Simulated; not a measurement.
MgS (rock salt, space group No. 225), r²SCAN (plane waves, PAW), all energies at zero smearing, with the estimated change up to a 700 eV cutoff added, with one set of potentials and settings (totals compare only within such a set). Cell of 2 atoms (1 S, 1 Mg): -2835.578 eV.

```csv
element,reference phase,E (eV/atom)
S,"P2/c, 32 atoms in the cell",-905.8156
Mg,"P6_3/mmc, 2 atoms in the cell",-1926.4086
```

Formation energy per atom, worked out: (-2835.578 − 1×(-905.8156) − 1×(-1926.4086))/2 = -1.677 eV/atom (-162 kJ per mol of atoms), at 0 K, without zero-point energy or fitted corrections.

Measured, for comparison: ΔH_f (eV/atom) -1.79 [room temperature; 298 K; as given in Yubo Zhang, Daniil A. Kitchaev, Julia Yang et al., npj Computational Materials (2018), doi:10.1038/s41524-018-0065-z] against -1.68. The calculation is for a static lattice.

Space group Fm-3m (rock salt). The r²SCAN relaxation kept the symmetry of its start; phonons on a q-mesh show no instability. The references are the lowest solids computed at this level, not always the standard phases.

Potentials: the later of the program's two PAW sets.
